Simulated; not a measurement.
# BSiCl (triplet): correlated methods under varied settings at a displaced geometry (v1)

What do other methods and options give for BSiCl (triplet) at this geometry, and how long do they take?

Program: an electronic-structure code, Gaussian basis. Level of theory: the settings change from run to run. These are calculated values, not measurements.

25 further runs of the same task are left out: 10 that didn't finish, 15 set aside as unsound or not needed. Runs told in other sessions of the task aren't counted.

### 1 The geometry

The geometry is a PBE0/def2-TZVP stationary point (not a proven minimum) with its atoms shifted at random (size 0.040 Å).

3 atoms, charge 0, spin multiplicity 3.

Atoms are counted from 1 here; the program's logs count them from 0.

Bond lengths: B1–Si2 1.892 Å, B1–Cl3 1.637 Å. Angles: Si2–B1–Cl3 178.1°.

As a file:

```xyz
3

B    -0.0154   -0.0090    0.0853
Si   -0.0163   -0.0252   -1.8068
Cl    0.0317    0.0342    1.7214
```

### 2 MP2 on ROHF/cc-pVDZ

File in.yaml:

```yaml
crystal:
  periodic: [false, false, false]
  atoms:
    - {symbol: B, position_ang: [-0.015433, -0.009008, 0.085336]}
    - {symbol: Si, position_ang: [-0.016266, -0.025151, -1.806755]}
    - {symbol: Cl, position_ang: [0.031698, 0.034159, 1.721419]}
basis:
  gaussian: {orbitals: cc-pVDZ}
magnetization: {spin_polarized: false, initial_magnetization: 2}
correlation: {method: mp2, electrons: all}
```

Started as:

```sh
$ dft run in.yaml --threads 1 --pin off --events-out ev --progress --plain --max-ram 2393MiB
```

The log of the run:

```text
Functional definition: HF
  name "HF"
  cite "Fock, Z. Phys. 61, 126 (1930) doi:10.1007/BF01340294"
  parent pbe
  exchange = exact_x
  correlation = 0
512 factors; integrals over basis functions are off by at most 1.1e-3 eV
mean field evaluation 1: about -21035.3506 eV, gradient 1.0e1 eV
mean field evaluation 2: about -21035.4012 eV, gradient 1.0e1 eV
mean field evaluation 4: about -21036.0483 eV, gradient 2.0e0 eV
mean field evaluation 8: about -21036.0759 eV, gradient 2.1e-1 eV
mean field evaluation 16: about -21036.0766 eV, gradient 2.9e-6 eV
mean field -21036.07663514 eV, -773.0615575767 hartree, gradient 2.9e-6 eV, S^2 2.000000; 0 other end points of the search recorded, 0 dependent functions left out
reference -21036.07663514 eV, -773.0615575767 hartree; 19, 17 occupied and 31, 33 virtual orbitals, 512 factors
second order -7.59744610 eV of doubles, -0.05530566 eV of singles
Total energy: -21043.72938690 eV, -773.3427910166 hartree
```

It took 0.78 s on 1 thread of Arm Neoverse V1, shared host.

### 3 CASCI(4,6)/STO-3G

in.yaml: that of step 2 with these lines changed.

```diff
@@ -7,4 +7,5 @@
 basis:
-  gaussian: {orbitals: cc-pVDZ}
+  gaussian: {orbitals: STO-3G}
 magnetization: {spin_polarized: false, initial_magnetization: 2}
-correlation: {method: mp2, electrons: all}
+correlation: {active_space: {window: {electrons: 4, orbitals: 6}, fixed_orbitals: true}}
+output: {forces: true}
```

Same command.

The log of the run:

```text
Functional definition: HF
  name "HF"
  cite "Fock, Z. Phys. 61, 126 (1930) doi:10.1007/BF01340294"
  parent pbe
  exchange = exact_x
  correlation = 0
253 factors; integrals over basis functions are off by at most 4.3e-5 eV
mean field evaluation 1: about -20800.1310 eV, gradient 1.3e1 eV
mean field evaluation 2: about -20800.1543 eV, gradient 1.3e1 eV
mean field evaluation 4: about -20801.0589 eV, gradient 1.9e0 eV
mean field evaluation 8: about -20801.1106 eV, gradient 4.7e-3 eV
mean field evaluation 16: about -20801.0278 eV, gradient 1.1e0 eV
mean field evaluation 32: about -20801.1120 eV, gradient 2.0e-1 eV
mean field evaluation 64: about -20801.1186 eV, gradient 2.1e-2 eV
mean field evaluation 96: about -20801.1185 eV, gradient 6.2e-3 eV
mean field -20801.11864430 eV, -764.4270106734 hartree, gradient 1.9e-6 eV, S^2 2.000000; 5 other end points of the search recorded, 0 dependent functions left out
reference -20801.11864430 eV, -764.4270106734 hartree; 19, 17 occupied and 4, 6 virtual orbitals, 253 factors
state -20802.25654995 eV, -764.4688279349 hartree
the calculation of the forces begins
Total energy: -20802.25654995 eV, -764.4688279349 hartree
Atom 0 at    -0.015433    -0.009008     0.085336 Å, force    -0.119008    -0.128275    -6.466318 eV/Å
Atom 1 at    -0.016266    -0.025151    -1.806755 Å, force    -0.004416     0.013480     1.969701 eV/Å
Atom 2 at     0.031698     0.034159     1.721419 Å, force     0.123424     0.114795     4.496617 eV/Å
Dipole moment:    -0.009313    -0.009348    -0.422418 e Å
```

Wall time 0.81 s (1 thread of Arm Neoverse V1, shared host).

From the report: 112 determinants; active occupations 1.96, 0.95, 0.95, 0.06, 0.06, 0.02.

### 4 BCCD/cc-pVDZ

File in.yaml:

```yaml
crystal:
  periodic: [false, false, false]
  atoms:
    - {symbol: B, position_ang: [-0.015433, -0.009008, 0.085336]}
    - {symbol: Si, position_ang: [-0.016266, -0.025151, -1.806755]}
    - {symbol: Cl, position_ang: [0.031698, 0.034159, 1.721419]}
basis:
  gaussian: {orbitals: cc-pVDZ, point_charges: [{charge: 0.50, position_ang: [4.361, 0.301, -0.972]}]}
magnetization: {spin_polarized: true, initial_magnetization: 2}
hamiltonian: {xc: {name: PBE0}}
correlation: {method: bccd, electrons: valence}
```

Same command.

The log of the run:

```text
Functional definition: PBE0
  name "PBE0"
  cite "Adamo & Barone, J. Chem. Phys. 110, 6158 (1999) doi:10.1063/1.478522"
  cite "Perdew, Burke & Ernzerhof, Phys. Rev. Lett. 77, 3865 (1996) doi:10.1103/PhysRevLett.77.3865"
  parent pbe
  parameter a = 0.25
  parameter kappa = 0.804
  parameter beta = 0.06672455060314922
  exchange = (1 - a)*pbe_x(kappa = kappa, mu = beta*pi^2/3) + a*exact_x
  correlation = pbe_c(beta = beta)
512 factors; integrals over basis functions are off by at most 1.1e-3 eV
mean field evaluation 1: about -21064.9683 eV, gradient 1.2e1 eV
mean field evaluation 2: about -21065.0837 eV, gradient 1.2e1 eV
mean field evaluation 4: about -21066.0875 eV, gradient 1.5e0 eV
mean field evaluation 8: about -21066.1137 eV, gradient 6.3e-2 eV
mean field evaluation 16: about -21066.1138 eV, gradient 8.3e-5 eV
mean field -21066.11377541 eV, -774.1654021214 hartree, gradient 7.4e-6 eV, S^2 2.009279; 0 other end points of the search recorded, 0 dependent functions left out
11 core orbitals not correlated: weight in the atoms' cores, before any rotation towards them, 1.000 or more for the frozen orbitals, at most 0.000 for the correlated occupied ones
reference -21035.86796161 eV, -773.0538889658 hartree; 8, 6 occupied and 31, 33 virtual orbitals, 512 factors
second order -7.46088730 eV of doubles, -0.19515255 eV of singles
cycle   1  -8.02413407 eV  change   -3.8e-1 eV  update   8.4e-2
cycle   2  -8.22353620 eV  change   -2.0e-1 eV  update   3.0e-2
cycle   3  -8.29899882 eV  change   -7.5e-2 eV  update   1.3e-2
cycle   4  -8.30079985 eV  change   -1.8e-3 eV  update   3.8e-3
cycle   5  -8.30060790 eV  change    1.9e-4 eV  update   1.7e-3
cycle   6  -8.30042279 eV  change    1.9e-4 eV  update   6.8e-4
cycle   7  -8.30039872 eV  change    2.4e-5 eV  update   2.5e-4
cycle   8  -8.30046788 eV  change   -6.9e-5 eV  update   8.4e-5
cycle   9  -8.30046789 eV  change   -4.3e-9 eV  update   3.5e-5
cycle  10  -8.30046011 eV  change    7.8e-6 eV  update   2.0e-5
cycle  11  -8.30046265 eV  change   -2.5e-6 eV  update   1.1e-5
Total energy: -21044.16842426 eV, -773.3589253419 hartree
```

Wall time 3.1 s (1 thread of Arm Neoverse V1, shared host).

From the report: ⟨S²⟩ of the determinant 2.009 (pure triplet: 2.00); correlation -8.3005 eV; largest double amplitude 0.08.

### 5 CCSDT(Q) on UHF/6-31G

File in.yaml:

```yaml
crystal:
  periodic: [false, false, false]
  atoms:
    - {symbol: B, position_ang: [-0.015433, -0.009008, 0.085336]}
    - {symbol: Si, position_ang: [-0.016266, -0.025151, -1.806755]}
    - {symbol: Cl, position_ang: [0.031698, 0.034159, 1.721419]}
basis:
  gaussian: {orbitals: 6-31G}
magnetization: {spin_polarized: true, initial_magnetization: 2}
hamiltonian: {pseudopotentials: {relativity: none}}
correlation: {method: ccsdt_q, electrons: outside_noble_gas, diis_vectors: 1}
scf: {omitted_lower_state_checks: [cluster_reference]}
```

Launched as before.

The log of the run:

```text
Functional definition: HF
  name "HF"
  cite "Fock, Z. Phys. 61, 126 (1930) doi:10.1007/BF01340294"
  parent pbe
  exchange = exact_x
  correlation = 0
these checks for a lower state are left out or cut short: cluster_reference
690 factors; integrals over basis functions are off by at most 1.7e-7 eV
mean field evaluation 1: about -21032.5832 eV, gradient 8.4e0 eV
mean field evaluation 2: about -21032.5896 eV, gradient 8.4e0 eV
mean field evaluation 4: about -21033.3619 eV, gradient 1.4e0 eV
mean field evaluation 8: about -21033.4065 eV, gradient 8.4e-4 eV
mean field evaluation 16: about -21033.3820 eV, gradient 5.1e-1 eV
mean field -21033.40633349 eV, -772.9634258008 hartree, gradient 2.4e-6 eV, S^2 2.013068; 2 other end points of the search recorded, 0 dependent functions left out
11 core orbitals not correlated: weight in the atoms' cores, before any rotation towards them, 1.000 or more for the frozen orbitals, at most 0.000 for the correlated occupied ones
reference -21033.40633349 eV, -772.9634258008 hartree; 8, 6 occupied and 16, 18 virtual orbitals, 690 factors
second order -3.19046773 eV of doubles, -0.00000000 eV of singles
cycle   1  -3.55403717 eV  change   -3.6e-1 eV  update   9.1e-2
cycle   2  -3.81123688 eV  change   -2.6e-1 eV  update   4.1e-2
cycle   3  -3.86700344 eV  change   -5.6e-2 eV  update   2.3e-2
cycle   4  -3.92831939 eV  change   -6.1e-2 eV  update   1.2e-2
cycle   5  -3.93779912 eV  change   -9.5e-3 eV  update   7.8e-3
cycle   6  -3.95194215 eV  change   -1.4e-2 eV  update   4.5e-3
cycle   7  -3.95445431 eV  change   -2.5e-3 eV  update   3.1e-3
cycle   8  -3.95982849 eV  change   -5.4e-3 eV  update   2.0e-3
cycle   9  -3.96046795 eV  change   -6.4e-4 eV  update   1.4e-3
cycle  10  -3.96221014 eV  change   -1.7e-3 eV  update   8.7e-4
cycle  11  -3.96234100 eV  change   -1.3e-4 eV  update   6.4e-4
cycle  12  -3.96309867 eV  change   -7.6e-4 eV  update   4.5e-4
cycle  13  -3.96313632 eV  change   -3.8e-5 eV  update   3.4e-4
cycle  14  -3.96345569 eV  change   -3.2e-4 eV  update   2.5e-4
cycle  15  -3.96343030 eV  change    2.5e-5 eV  update   2.0e-4
cycle  16  -3.96357696 eV  change   -1.5e-4 eV  update   1.6e-4
cycle  17  -3.96355676 eV  change    2.0e-5 eV  update   1.3e-4
cycle  18  -3.96364626 eV  change   -9.0e-5 eV  update   1.1e-4
cycle  19  -3.96361550 eV  change    3.1e-5 eV  update   9.0e-5
cycle  20  -3.96365576 eV  change   -4.0e-5 eV  update   7.7e-5
cycle  21  -3.96363591 eV  change    2.0e-5 eV  update   6.6e-5
cycle  22  -3.96367066 eV  change   -3.5e-5 eV  update   5.5e-5
cycle  23  -3.96365078 eV  change    2.0e-5 eV  update   4.6e-5
cycle  24  -3.96366706 eV  change   -1.6e-5 eV  update   4.0e-5
cycle  25  -3.96365647 eV  change    1.1e-5 eV  update   3.4e-5
cycle  26  -3.96367108 eV  change   -1.5e-5 eV  update   2.9e-5
cycle  27  -3.96366028 eV  change    1.1e-5 eV  update   2.5e-5
cycle  28  -3.96366851 eV  change   -8.2e-6 eV  update   2.1e-5
cycle  29  -3.96366347 eV  change    5.0e-6 eV  update   1.8e-5
cycle  30  -3.96366958 eV  change   -6.1e-6 eV  update   1.6e-5
cycle  31  -3.96366423 eV  change    5.3e-6 eV  update   1.3e-5
cycle  32  -3.96366866 eV  change   -4.4e-6 eV  update   1.1e-5
cycle  33  -3.96366606 eV  change    2.6e-6 eV  update   9.7e-6
cycle  34  -3.96366869 eV  change   -2.6e-6 eV  update   8.4e-6
cycle  35  -3.96366625 eV  change    2.4e-6 eV  update   7.2e-6
cycle  36  -3.96366859 eV  change   -2.3e-6 eV  update   6.1e-6
cycle  37  -3.96366718 eV  change    1.4e-6 eV  update   5.2e-6
cycle  38  -3.96366837 eV  change   -1.2e-6 eV  update   4.5e-6
cycle  39  -3.96366729 eV  change    1.1e-6 eV  update   3.9e-6
cycle  40  -3.96366848 eV  change   -1.2e-6 eV  update   3.3e-6
cycle  41  -3.96366769 eV  change    8.0e-7 eV  update   2.8e-6
cycle  42  -3.96366829 eV  change   -6.0e-7 eV  update   2.4e-6
cycle  43  -3.96366778 eV  change    5.1e-7 eV  update   2.1e-6
cycle  44  -3.96366839 eV  change   -6.2e-7 eV  update   1.8e-6
cycle  45  -3.96366795 eV  change    4.4e-7 eV  update   1.5e-6
perturbative correction -0.00504302 eV, -0.0001853276 hartree
Total energy: -21037.37504446 eV, -773.1092732388 hartree
Checks for a lower state left out: cluster_reference
```

Run time: 11 s. Hardware: 1 thread of Arm Neoverse V1, shared host.

From the report: ⟨S²⟩ of the determinant 2.013 (pure triplet: 2.00); correlation -3.9687 eV; T1 0.017; largest double amplitude 0.11.

### 6 CCSDT(Q)/STO-3G

File in.yaml:

```yaml
crystal:
  periodic: [false, false, false]
  atoms:
    - {symbol: B, position_ang: [-0.015433, -0.009008, 0.085336]}
    - {symbol: Si, position_ang: [-0.016266, -0.025151, -1.806755]}
    - {symbol: Cl, position_ang: [0.031698, 0.034159, 1.721419]}
basis:
  gaussian: {orbitals: STO-3G, fitting: {mean_field: def2-universal-jkfit}}
magnetization: {spin_polarized: true, initial_magnetization: 2}
hamiltonian: {xc: {name: PBE}}
correlation: {method: ccsdt_q, electrons: valence}
output: {forces: true}
```

The command is unchanged.

The log of the run:

```text
Functional definition: PBE
  name "PBE"
  cite "Perdew, Burke & Ernzerhof, Phys. Rev. Lett. 77, 3865 (1996) doi:10.1103/PhysRevLett.77.3865"
  parent pbe
  parameter kappa = 0.804
  parameter beta = 0.06672455060314922
  exchange = pbe_x(kappa = kappa, mu = beta*pi^2/3)
  correlation = pbe_c(beta = beta)
331 factors; integrals over basis functions are off by at most 9.1e-3 eV
mean field evaluation 1: about -20825.4989 eV, gradient 5.9e0 eV
mean field evaluation 2: about -20825.4990 eV, gradient 5.9e0 eV
mean field evaluation 4: about -20825.7223 eV, gradient 3.7e0 eV
mean field evaluation 8: about -20825.8281 eV, gradient 9.2e-3 eV
mean field evaluation 16: about -20825.8281 eV, gradient 1.2e-6 eV
mean field -20825.82813777 eV, -765.3350678097 hartree, gradient 1.2e-6 eV, S^2 2.005535; 0 other end points of the search recorded, 0 dependent functions left out
11 core orbitals not correlated: weight in the atoms' cores, before any rotation towards them, 0.999 or more for the frozen orbitals, at most 0.000 for the correlated occupied ones
reference -20800.81675587 eV, -764.4159164781 hartree; 8, 6 occupied and 4, 6 virtual orbitals, 331 factors
second order -2.32407021 eV of doubles, -0.21501929 eV of singles
cycle   1  -2.66810622 eV  change   -1.5e-1 eV  update   7.7e-2
cycle   2  -2.86253561 eV  change   -1.9e-1 eV  update   3.7e-2
cycle   3  -2.96928938 eV  change   -1.1e-1 eV  update   1.8e-2
cycle   4  -2.97689904 eV  change   -7.6e-3 eV  update   5.3e-3
cycle   5  -2.97799791 eV  change   -1.1e-3 eV  update   2.8e-3
cycle   6  -2.97860387 eV  change   -6.1e-4 eV  update   1.1e-3
cycle   7  -2.97860029 eV  change    3.6e-6 eV  update   5.0e-4
cycle   8  -2.97836438 eV  change    2.4e-4 eV  update   2.6e-4
cycle   9  -2.97845262 eV  change   -8.8e-5 eV  update   1.7e-4
cycle  10  -2.97845512 eV  change   -2.5e-6 eV  update   1.2e-4
cycle  11  -2.97843804 eV  change    1.7e-5 eV  update   7.5e-5
cycle  12  -2.97842558 eV  change    1.2e-5 eV  update   4.4e-5
cycle  13  -2.97844221 eV  change   -1.7e-5 eV  update   2.0e-5
cycle  14  -2.97845256 eV  change   -1.0e-5 eV  update   9.7e-6
cycle  15  -2.97845854 eV  change   -6.0e-6 eV  update   4.6e-6
cycle  16  -2.97845648 eV  change    2.1e-6 eV  update   2.9e-6
cycle  17  -2.97845461 eV  change    1.9e-6 eV  update   1.7e-6
cycle  18  -2.97845458 eV  change    3.2e-8 eV  update   9.7e-7
perturbative correction -0.01367951 eV, -0.0005027128 hartree
the calculation of the forces begins
Total energy: -20803.80888996 eV, -764.5258753779 hartree
Atom 0 at    -0.015433    -0.009008     0.085336 Å, force    -0.130017    -0.139417    -6.976880 eV/Å
Atom 1 at    -0.016266    -0.025151    -1.806755 Å, force    -0.006937     0.011404     1.910458 eV/Å
Atom 2 at     0.031698     0.034159     1.721419 Å, force     0.136954     0.128013     5.066422 eV/Å
Dipole moment:    -0.006564    -0.006509    -0.288085 e Å
```

Run time: 15 s. Hardware: 1 thread of Arm Neoverse V1, shared host; peak memory 0.37 GiB.

From the report: ⟨S²⟩ of the determinant 2.006 (pure triplet: 2.00); correlation -2.9921 eV; T1 0.014; largest double amplitude 0.18. The orbitals are Kohn-Sham ones, so correlation energy and T1 don't compare with those on Hartree-Fock orbitals.

### 7 CCSDT(Q)/B/6-31G

File in.yaml:

```yaml
crystal:
  periodic: [false, false, false]
  atoms:
    - {symbol: B, position_ang: [-0.015433, -0.009008, 0.085336]}
    - {symbol: Si, position_ang: [-0.016266, -0.025151, -1.806755]}
    - {symbol: Cl, position_ang: [0.031698, 0.034159, 1.721419]}
basis:
  gaussian: {orbitals: 6-31G}
magnetization: {spin_polarized: true, initial_magnetization: 2}
hamiltonian: {xc: {name: PBE}, pseudopotentials: {relativity: none}}
correlation: {method: ccsdt_q_b, electrons: outside_noble_gas}
output: {forces: true}
```

Launched as before.

The log of the run:

```text
Functional definition: PBE
  name "PBE"
  cite "Perdew, Burke & Ernzerhof, Phys. Rev. Lett. 77, 3865 (1996) doi:10.1103/PhysRevLett.77.3865"
  parent pbe
  parameter kappa = 0.804
  parameter beta = 0.06672455060314922
  exchange = pbe_x(kappa = kappa, mu = beta*pi^2/3)
  correlation = pbe_c(beta = beta)
690 factors; integrals over basis functions are off by at most 1.7e-7 eV
mean field evaluation 1: about -21061.1386 eV, gradient 1.0e1 eV
mean field evaluation 2: about -21061.1370 eV, gradient 1.0e1 eV
mean field evaluation 4: about -21061.8251 eV, gradient 4.2e0 eV
mean field evaluation 8: about -21061.9931 eV, gradient 4.1e-2 eV
mean field evaluation 16: about -21061.9931 eV, gradient 1.6e-6 eV
mean field evaluation 32: about -21061.9915 eV, gradient 2.0e-1 eV
mean field evaluation 64: about -21061.9924 eV, gradient 2.3e-1 eV
mean field -21061.99310539 eV, -774.0139702915 hartree, gradient 1.6e-6 eV, S^2 2.005007; 6 other end points of the search recorded, 0 dependent functions left out
11 core orbitals not correlated: weight in the atoms' cores, before any rotation towards them, 1.000 or more for the frozen orbitals, at most 0.000 for the correlated occupied ones
reference -21032.85282679 eV, -772.9430848050 hartree; 8, 6 occupied and 16, 18 virtual orbitals, 690 factors
second order -3.53650021 eV of doubles, -0.33962917 eV of singles
cycle   1  -3.93715973 eV  change   -8.9e-2 eV  update   9.9e-2
cycle   2  -4.20654734 eV  change   -2.7e-1 eV  update   5.1e-2
cycle   3  -4.35755603 eV  change   -1.5e-1 eV  update   1.8e-2
cycle   4  -4.36623246 eV  change   -8.7e-3 eV  update   6.3e-3
cycle   5  -4.36372443 eV  change    2.5e-3 eV  update   3.3e-3
cycle   6  -4.36481471 eV  change   -1.1e-3 eV  update   1.3e-3
cycle   7  -4.36536075 eV  change   -5.5e-4 eV  update   6.6e-4
cycle   8  -4.36520283 eV  change    1.6e-4 eV  update   3.1e-4
cycle   9  -4.36517118 eV  change    3.2e-5 eV  update   1.8e-4
cycle  10  -4.36515718 eV  change    1.4e-5 eV  update   1.1e-4
cycle  11  -4.36517345 eV  change   -1.6e-5 eV  update   7.7e-5
cycle  12  -4.36516387 eV  change    9.6e-6 eV  update   4.9e-5
cycle  13  -4.36516964 eV  change   -5.8e-6 eV  update   3.2e-5
cycle  14  -4.36517827 eV  change   -8.6e-6 eV  update   1.3e-5
cycle  15  -4.36518178 eV  change   -3.5e-6 eV  update   5.9e-6
cycle  16  -4.36518659 eV  change   -4.8e-6 eV  update   3.3e-6
cycle  17  -4.36518471 eV  change    1.9e-6 eV  update   1.9e-6
cycle  18  -4.36518429 eV  change    4.1e-7 eV  update   1.1e-6
perturbative correction -0.00971551 eV, -0.0003570385 hartree
the calculation of the forces begins
Total energy: -21037.22772660 eV, -773.1038594074 hartree
Atom 0 at    -0.015433    -0.009008     0.085336 Å, force    -0.101034    -0.088749    -3.048439 eV/Å
Atom 1 at    -0.016266    -0.025151    -1.806755 Å, force    -0.007921    -0.013516    -1.033444 eV/Å
Atom 2 at     0.031698     0.034159     1.721419 Å, force     0.108955     0.102265     4.081883 eV/Å
Dipole moment:     0.000593     0.002384     0.243550 e Å
```

Wall time 80 s (1 thread of Arm Neoverse V1, shared host); peak memory 0.89 GiB.

From the report: ⟨S²⟩ of the determinant 2.005 (pure triplet: 2.00); correlation -4.3749 eV; T1 0.018; largest double amplitude 0.11. The orbitals are Kohn-Sham ones, so correlation energy and T1 don't compare with those on Hartree-Fock orbitals.

### 8 The runs in one table

```
                                                 level         correlated  functions  energy (eV)    time
                                   MP2 on ROHF/cc-pVDZ                all         50  -21043.7294  0.78 s
                                     CASCI(4,6)/STO-3G                            23  -20802.2565  0.81 s
BCCD/cc-pVDZ (beside a point charge, on PBE0 orbitals)            valence         50  -21044.1684   3.1 s
                                 CCSDT(Q) on UHF/6-31G  outside noble gas         35  -21037.3750    11 s
                     CCSDT(Q)/STO-3G (on PBE orbitals)            valence         23  -20803.8089    15 s
                    CCSDT(Q)/B/6-31G (on PBE orbitals)  outside noble gas         35  -21037.2277    80 s
```

### 9 Results

| quantity | value |
| --- | --- |
| runs | 6 |
| quickest | MP2 on ROHF/cc-pVDZ, 0.78 s |
| slowest | CCSDT(Q)/B/6-31G (on PBE orbitals), 80 s |

In words: Total energies in different bases, with other cores or another treatment of relativity can't be set against each other. CCSDT(Q)/B/6-31G (on PBE orbitals) took 103 times as long as MP2 on ROHF/cc-pVDZ; the jobs differ in more than the method.
